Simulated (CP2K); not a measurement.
# HF (hydrogen fluoride): AM1

What is the energy change on altering one bond length of HF (hydrogen fluoride) at AM1? 

Program for the calculation: CP2K 2026.2.

9 further runs of the same task are left out: 8 that didn't finish, 1 set aside as unsound or not needed.

**Measured values to compare with.**

From NIST CCCBDB, for the gas: dipole moment 1.82 D.

The results are compared with them further down.

## Step 1: Starting point

HF: 2 atoms, total charge 0, spin state singlet. SMILES: `F`. Geometry: relaxed at PBE0-D4/def2-TZVP.

Bond lengths: F1–H2 0.920 Å.

## Step 2: The energy at AM1

mol.inp reads:

```
&global
  project_name mol
  run_type ENERGY
  print_level MEDIUM
&end global

&force_eval
  method Quickstep
  &dft
    charge 0
    multiplicity 1
    &qs
      method AM1
      eps_default 1.0E-10
      &se
        &coulomb
          cutoff [angstrom] 50
          rc_range [angstrom] 0
        &end coulomb
        &exchange
          cutoff [angstrom] 50
          rc_range [angstrom] 0
        &end exchange
      &end se
    &end qs
    &poisson
      periodic NONE
      poisson_solver ANALYTIC
    &end poisson
    &scf
      scf_guess ATOMIC
      eps_scf 1.0E-07
      max_scf 40
      &ot ON
        minimizer DIIS
        preconditioner FULL_SINGLE_INVERSE
      &end ot
      &outer_scf
        eps_scf 1.0E-07
        max_scf 5
      &end outer_scf
    &end scf
    &print
      &moments
        periodic F
        reference COM
        max_moment 1
      &end moments
      &mo_cubes
        nlumo 1
        nhomo -1
        write_cube F
      &end mo_cubes
      &hirshfeld OFF
      &end hirshfeld
    &end print
  &end dft
  &subsys
    &cell
      abc [angstrom] 10.8 10.3 10.4
      periodic NONE
    &end cell
    &coord
      F      5.010000     5.294600     5.003600
      H      5.790000     5.005400     5.396400
    &end coord
  &end subsys
&end force_eval
```

Started as:

```bash
$ OMP_NUM_THREADS=1 cp2k.psmp -i mol.inp -o mol.out
```

Output:

```text
CP2K| version string:                                       CP2K version 2026.2
[...]
 GLOBAL| Method name                                                        CP2K
[...]
 GLOBAL| Run type                                                         ENERGY
[...]
                             - Atoms:                                          2
[...]
                             - Spherical basis functions:                      5
[...]
 Number of electrons:                                                          8
[...]
     1 OT DIIS     0.80E-01    0.0     1.17303011       -17.3661366380 -1.74E+01
[...]
    16 OT DIIS     0.80E-01    0.0     2.9899E-10       -18.3650458723 -7.11E-15
  *** SCF run converged in    16 steps ***
  Core-core repulsion energy [eV]:                             82.95631274782714
  Core Hamiltonian energy [eV]:                              -849.73169108377556
  Two-electron integral energy [eV]:                          534.07413112442759
  Electronic energy [eV]:                                    -582.69462552156176
  Total energy [eV]:                                         -499.73831277373466
  Atomic reference energy [eV]:                               496.76551424425378
  Heat of formation [kcal/mol]:                               -68.55436811524250
[...]
 SE_DIPOLE| Moment [Debye]         -1.49607196       0.55469745      -0.75340650
 SE_DIPOLE| Derivative [a.u.]       0.00000000       0.00000000       0.00000000
 *** WARNING in qs_scf_post_se.F:140 :: Printing of MO cube files not ***
 *** implemented for Semi-Empirical method.                           ***
 ENERGY| Total FORCE_EVAL ( QS ) energy [hartree]            -18.365045872274813
[...]
```

Wall time 0.32 s (1 thread of Arm Neoverse V2, shared host).

## Step 3: The distorted shape, same level

run.inp reads:

```
&GLOBAL
    PROJECT run
    RUN_TYPE ENERGY
    PRINT_LEVEL MEDIUM
&END GLOBAL

&FORCE_EVAL
    METHOD QUICKSTEP
    &DFT
        # Quickstep
        &QS
            METHOD AM1
            EPS_DEFAULT 1.0E-10
            &SE
                &COULOMB
                    CUTOFF [angstrom] 50
                    RC_RANGE [angstrom] 0
                &END COULOMB
                &EXCHANGE
                    CUTOFF [angstrom] 50
                    RC_RANGE [angstrom] 0
                &END EXCHANGE
            &END SE
        &END QS
        # cluster boundary conditions
        &POISSON
            PERIODIC NONE
            POISSON_SOLVER ANALYTIC
        &END POISSON
        &SCF
            SCF_GUESS ATOMIC
            EPS_SCF 1.0E-07
            MAX_SCF 40
            &OT
                MINIMIZER DIIS
                PRECONDITIONER FULL_SINGLE_INVERSE
            &END OT
            &OUTER_SCF
                EPS_SCF 1.0E-07
                MAX_SCF 5
            &END OUTER_SCF
        &END SCF
        &PRINT
            &MOMENTS
                PERIODIC F
                REFERENCE COM
                MAX_MOMENT 1
            &END MOMENTS
            &MO_CUBES
                NLUMO 1
                NHOMO -1
                WRITE_CUBE F
            &END MO_CUBES
            &HIRSHFELD OFF
            &END HIRSHFELD
        &END PRINT
    &END DFT
    # structure
    &SUBSYS
        &CELL
            ABC 10.9 10.3 10.5
            PERIODIC NONE
        &END CELL
        &COORD
            F      5.001481     5.316297     5.024130
            H      5.898519     4.983703     5.475870
        &END COORD
    &END SUBSYS
&END FORCE_EVAL
```

Started as:

```bash
$ OMP_NUM_THREADS=1 cp2k.psmp -i run.inp > run.out 2>&1
```

Output:

```text
CP2K| version string:                                       CP2K version 2026.2
[...]
 GLOBAL| Method name                                                        CP2K
[...]
 GLOBAL| Run type                                                         ENERGY
[...]
                             - Atoms:                                          2
[...]
                             - Spherical basis functions:                      5
[...]
 Number of electrons:                                                          8
[...]
     1 OT DIIS     0.80E-01    0.0     1.13911904       -17.4766664245 -1.75E+01
[...]
    20 OT DIIS     0.80E-01    0.0     2.9890E-09       -18.3333936483 -8.46E-13
  *** SCF run converged in    20 steps ***
  Core-core repulsion energy [eV]:                             75.41379669941125
  Core Hamiltonian energy [eV]:                              -846.24675099431397
  Two-electron integral energy [eV]:                          543.91188467280324
  Electronic energy [eV]:                                    -574.29080865791241
  Total energy [eV]:                                         -498.87701195850116
  Atomic reference energy [eV]:                               496.76551424425378
  Heat of formation [kcal/mol]:                               -48.69229789422773
[...]
 SE_DIPOLE| Moment [Debye]         -1.55540804       0.57669729      -0.78328904
 SE_DIPOLE| Derivative [a.u.]       0.00000000       0.00000000       0.00000000
 *** WARNING in qs_scf_post_se.F:140 :: Printing of MO cube files not ***
 *** implemented for Semi-Empirical method.                           ***
 ENERGY| Total FORCE_EVAL ( QS ) energy [hartree]            -18.333393648346259
[...]
```

It took 0.32 s on 1 thread of Arm Neoverse V2, shared host.

## Step 4: Outcome

Level: AM1.

```
                                                         quantity           value
                                        first shape: total energy    -18.36505 Eh
                                       first shape: dipole moment          1.76 D
                                   first shape: heat of formation  -68.6 kcal/mol
                                    distorted shape: total energy    -18.33339 Eh
                                   distorted shape: dipole moment          1.83 D
                               distorted shape: heat of formation  -48.7 kcal/mol
energy change with the F1–H2 bond stretched from 0.920 to 1.058 Å        0.861 eV
```

**Reading.** With the F1–H2 bond stretched from 0.920 to 1.058 Å the energy rises by 0.86 eV (19.9 kcal/mol). The first shape isn't relaxed at this level, so the change isn't measured from a minimum. Experiment gives 1.82 D for the dipole moment (NIST CCCBDB), so the computed value is 0.06 D (3 %) too low.
